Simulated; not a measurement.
# Computed properties of AlN

AlN:
```
AlN
1.0
    0.00000     2.17110     2.17110
    2.17110     0.00000     2.17110
    2.17110     2.17110     0.00000
Al N
1 1
Direct
  0.00000   0.00000   0.00000
  0.25000   0.25000   0.25000
```

Space group F-43m (No. 216), zinc blende; conventional cell a = 4.3422 Å, b = 4.3422 Å, c = 4.3422 Å, α = 90.00°, β = 90.00°, γ = 90.00°.

Method: plane-wave PAW LDA. Structure relaxed to zero pressure with the same functional. Other levels are named where they apply.

**Cell and energy**

```json
{
 "volume_per_atom": "10.23 Å³",
 "density": "3.33 g/cm³",
 "Formation energy from the elements (no fitted shifts)": "-1.64 eV/atom"
}
```

**Electronic structure**

```json
{
 "band_gap": "3.25 eV (indirect)",
 "valence_band_maximum": "at Γ",
 "conduction_band_minimum": "at X (3 equivalent valleys)",
 "smallest_direct_gap_on_the_standard_path": "4.39 eV",
 "electron_effective_mass": "0.32, 0.32, 0.52 mₑ (principal values)",
 "Hole effective mass, band 1 of 3 at the edge": "1.4 along [100], 4.4 along [111] (mₑ)",
 "Hole effective mass, band 2 of 3 at the edge": "1.4 along [100], 1.4 along [110], 4.4 along [111] (mₑ)",
 "Hole effective mass, band 3 of 3 at the edge": "0.33 along [100], 0.27 along [110], 0.25 along [111] (mₑ)"
}
```

**Mechanics**

```json
{
 "Bulk modulus (Birch–Murnaghan fit)": "210 GPa",
 "Pressure derivative B′": "3.9",
 "Elastic constants (relaxed ions, GPa)": "C11 = 300, C12 = 165, C44 = 187",
 "mechanical_stability": "stable (all eigenvalues of C positive)",
 "hill_bulk_and_shear_moduli": "210 and 124 GPa",
 "Young's modulus": "311 GPa",
 "Poisson's ratio": "0.25",
 "debye_temperature_from_the_elastic_constants": "931 K",
 "Piezoelectric stress constants (proper, relaxed ions, C/m²)": "e14 = e25 = e36 = 0.62"
}
```

**Dielectric response**

```json
{
 "Electronic dielectric constant ε∞ (DFPT)": "4.54",
 "Static dielectric constant ε0 (ions relaxed, cell fixed)": "8.36",
 "Born charges (a third of the trace)": "Al +2.54, N -2.54 e"
}
```

**Phonons**

```json
{
  "Highest zone-centre frequency (without LO–TO term)": "665 cm⁻¹",
  "zone_centre_stability": "no imaginary mode at Γ",
  "dynamical_stability_on_the_path": "stable (no imaginary branch)",
  "zero_point_energy": "98.1 meV/atom",
  "Vibrational entropy at 300 K": "10.2 J/(K·mol of atoms)"
}
```

Measured values beside these (the calculation is for a static lattice, so differences also hold thermal and zero-point effects unless the basis says static lattice):

| quantity | measured | LDA | basis and source |
|---|---|---|---|
| gap (eV) | 5.34 | 3.25 | temperature not stated; as given in Daiki Deguchi, Kazunori Sato, Hiori Kino et al., Japanese Journal of Applied Physics (2016), arXiv:1512.06930 |

The cell was relaxed with LDA under the symmetry of its start. Signs of piezoelectric constants follow the polarity of the cell as given. The references are the lowest solids computed at this level, not always the standard phases (solids in place of the gases).

Potentials: the earlier of the program's two PAW sets. The files were generated under PBE; for other functionals the program regenerates the frozen cores, and for LDA and PBEsol the local potential too.
